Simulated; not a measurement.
According to LDA in a plane-wave PAW code, Sr3BiN in the anti-perovskite structure (Pm-3m) relaxes to a = 5.108 Å. Bi has 12 nearest neighbours from 3.61 Å (cuboctahedral); N has 6 nearest neighbours from 2.55 Å (octahedral). Against the elements it lies at -102 kJ/mol-atom, with no fitted shifts.

It is gapped at this level: 0.13 eV (direct). The valence maximum lies at Γ and the conduction minimum at Γ.

An equation-of-state fit gives a bulk modulus of 52.6 GPa. The relaxed-ion elastic constants in GPa are C11 = 115, C12 = 21.6, C44 = 40.3. The elastic constants imply a Debye temperature near 292 K. Without the LO–TO term the highest mode at Γ lies at 233 cm^-1.

Measured, for comparison: gap (eV) 0.89 [optical gap; temperature not stated; phase assumed; as given in Frank Gäbler, Martin Kirchner, Walter Schnelle et al., Zeitschrift für anorganische und allgemeine Chemie (2004), doi:10.1002/zaac.200400256] against 0.13 (no spin–orbit coupling). The calculation is for a static lattice.

The workflow started from a Materials Project entry (that database holds measured and hypothetical structures alike); the Crystallography Open Database copy checked does not list it. Its standing as an ambient phase is unchecked. Symmetry was held in the LDA relaxation; of distortions, only those at the zone centre were tested. The references are the lowest solids computed at this level, not always the standard phases (solids in place of the gases). Scalar-relativistic: spin–orbit coupling is off unless named, which matters more the heavier the elements.

Potentials: the later of the program's two PAW sets.
